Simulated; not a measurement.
In LDA (plane waves, PAW), TiRu in the CsCl type structure (Pm-3m) relaxes to a = 3.021 Å. Its formation energy from the elements is -73 kJ/mol-atom, with no fitted shifts.

Electronic character: metallic (no gap).

The bulk modulus is 248 GPa. The relaxed-ion elastic constants in GPa are C11 = 469, C12 = 139, C44 = 93.1. The elastic constants imply a Debye temperature near 501 K. The highest mode at Γ lies at 231 cm⁻¹.

Measured, for comparison: ΔH_f (eV/atom) -0.80 [room temperature; 298 K; as given in Amanda Wang, Ryan Kingsbury, Matthew McDermott et al., Scientific Reports (2021), doi:10.1038/s41598-021-94550-5] against -0.76. The calculation is for a static lattice.

The workflow started from a Materials Project entry (that database holds measured and hypothetical structures alike); the Crystallography Open Database files this formula in space group No. 221, but the cells were not matched. Whether it is the stable phase at ambient conditions was not checked. The cell keeps a stress of up to 0.2 GPa. The LDA relaxation kept the symmetry of its start; of distortions, only those at the zone centre were tested. The run is not spin-polarised. As this level gives no gap, shear constants depend on the k-mesh and smearing (Fermi–Dirac, 0.1 eV here). As this level gives no gap, phonon frequencies hold no LO–TO term and depend on the k-mesh and smearing (Fermi–Dirac, 0.1 eV here). The references are the lowest solids computed at this level, not always the standard phases. Scalar-relativistic: spin–orbit coupling is off unless named, which matters more the heavier the elements.

Potentials: the later of the program's two PAW sets.
